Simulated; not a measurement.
We consider GeS (Pnma, No. 62), described by PBE-D4 (plane waves, PAW). The runs warned that an interatomic distance lies near a switch of the D4 dispersion term, which can move the cell. The pressures below stiffen unusually fast on compression and should not be used to derive a bulk modulus.

Numerical settings: plane-wave cutoff 520 eV, 16×14×6 k mesh (along the axes of the cell as run), Fermi–Dirac smearing 0.05 eV, scalar-relativistic PAW data made under PBE.

The cell is scaled about its equilibrium volume:

Shape and atoms are relaxed at each volume.

```csv
V (Å³/atom),P (GPa),direct gap at Γ (eV),smallest gap on the k mesh (eV)
19.177,4.02,1.135,0.813
19.577,1.44,1.130,0.890
19.976,0.00,1.152,0.982
20.376,-0.76,1.174,1.069
20.775,-1.21,1.195,1.143
```

The fundamental gap (0.98 eV at the equilibrium volume, on the SCF mesh) lies elsewhere than Γ–Γ.

Measured, for comparison: band gap 1.65 eV (room temperature, no zero-point or thermal correction, our sources range from 1.58 to 1.65; as tabulated in Setten et al. (2017), arXiv:1709.07349).

Spin–orbit coupling is not included.
